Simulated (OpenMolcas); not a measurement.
**ClF (chlorine monofluoride): HF/aug-cc-pVTZ**

What is the vertical ionisation energy of ClF (chlorine monofluoride) at HF/aug-cc-pVTZ? 

The calculation is run with OpenMolcas 26.06.

9 further runs of the same task are left out: 9 set aside as unsound or not needed.

**Measured values to compare with.**

From NIST CCCBDB, for the gas: vertical ionisation energy 12.77 eV; dipole moment 0.88 D.

The runs below are set against these values where they give the same quantity.

### Step 1. Starting point

The species is ClF (2 atoms), meant as a singlet with charge 0. As SMILES, `FCl`. Geometry: relaxed at PBE0-D4/def2-TZVP.

Bond lengths: F1–Cl2 1.620 Å.

### Step 2. A single-point energy at HF/aug-cc-pVTZ

Contents of job.inp:

```
* ClF Hartree-Fock

&GATEWAY
  BASLIB = $CurrDir
  COORD
  2
  bohr
  F      0.00000000     0.00000000     0.05912953
  Cl     0.00000000     0.00000000     3.11986224
  BASIS = aug-cc-pVTZ
  GROUP = NoSym

&SEWARD

&SCF
  THRESHOLDS = 1e-06 0.001 0.001 0.01
  PRORBITALS = 1 1
```

The basis set aug-cc-pVTZ is read from a file made from the Basis Set Exchange's data (not shown).

Launch:

```sh
export MOLCAS_MEM=1860
pymolcas job.inp > job.log
```

Log:

```text
--- Start Module: gateway ---
[...]
--- Stop Module: gateway /rc=_RC_ALL_IS_WELL_ ---
--- Start Module: seward ---
[...]
      Basis functions           96
--- Stop Module: seward /rc=_RC_ALL_IS_WELL_ ---
[...]
--- Start Module: scf ---
[...]
       Convergence after   8 Iterations
[...]
::    Total SCF energy                               -558.9045905605
[...]
      Total spin, S                                     0.0000000000
[...]
      Total electronic charge=   26.000000
      Total            charge=   -0.000000
[...]
      Dipole Moment (debye):
      Origin of the operator (angstrom)=    0.0000    0.0000    1.0808
                   X= -5.7182E-17               Y= -1.4702E-15               Z=  1.0838E+00           Total=  1.0838E+00
      Quadrupole Moment (debye*angstrom):
[...]
--- Stop Module: scf /rc=_RC_ALL_IS_WELL_ ---
[...]
```

Run time: 3.9 s. Hardware: 1 thread of Arm Neoverse V1, shared host; peak memory 0.53 GiB.

### Step 3. The doublet cation

Contents of job.inp:

```
* ClF Hartree-Fock
>>> EXPORT MOLCAS_PRINT=2

&GATEWAY
 BASLIB
 $CurrDir
 COORD
 2
 bohr
 F      0.00000000     0.00000000     0.05912953
 Cl     0.00000000     0.00000000     3.11986224
 BASIS
 aug-cc-pVTZ
 GROUP
 NoSym

&SEWARD

&SCF
 UHF
 CHARGE
 1
 SPIN
 2
 THRESHOLDS
 1e-06 0.001 0.001 0.01
 PRORBITALS
 1 1
```

The basis set aug-cc-pVTZ is read from a file made from the Basis Set Exchange's data (not shown).

Launch:

```sh
export MOLCAS_MEM=1860
pymolcas job.inp > job.log
```

Log:

```text
--- Start Module: gateway ---
[...]
--- Stop Module: gateway /rc=_RC_ALL_IS_WELL_ ---
--- Start Module: seward ---
[...]
      Basis functions           96
--- Stop Module: seward /rc=_RC_ALL_IS_WELL_ ---
[...]
--- Start Module: scf ---
[...]
       Convergence after  23 Iterations
[...]
::    Total SCF energy                               -558.4631046752
[...]
      Total spin, S                                     0.5073187975
[...]
      Total electronic charge=   25.000000
      Total            charge=    1.000000
[...]
      Dipole Moment (debye):
      Origin of the operator (angstrom)=    0.0000    0.0000    1.0808
                   X= -5.3177E-16               Y= -9.7550E-15               Z=  2.5186E+00           Total=  2.5186E+00
      Center of Charge (angstrom)
[...]
--- Stop Module: scf /rc=_RC_ALL_IS_WELL_ ---
[...]
```

Wall time 7.5 s (1 thread of Arm Neoverse V1, shared host); peak memory 0.53 GiB.

### Step 4. Summary of results

At HF/aug-cc-pVTZ:

```
                                          quantity          value
                         singlet ClF: total energy  -558.90459 Eh
                        singlet ClF: dipole moment         1.08 D
                          singlet ClF: HOMO energy      -13.40 eV
                          singlet ClF: LUMO energy        1.08 eV
                        singlet ClF: HOMO–LUMO gap       14.49 eV
                      doublet cation: total energy  -558.46310 Eh
doublet cation: HOMO energy (highest over α and β)      -23.27 eV
 doublet cation: LUMO energy (lowest over α and β)      -10.72 eV
                              doublet cation: ⟨S²⟩          0.765
vertical ionisation energy (to the doublet cation)      12.013 eV
```

**Reading.** The vertical ionisation energy comes to 12.01 eV (277 kcal/mol). The negative HOMO energy of the first species, 13.40 eV, lies 1.39 eV above that difference. The measured vertical value is 12.77 eV (NIST CCCBDB): this level is 0.76 eV (6 %) too low. At HF/aug-cc-pVTZ: The measured dipole moment is 0.88 D (NIST CCCBDB); the computed value is 0.20 D (23 %) too high.
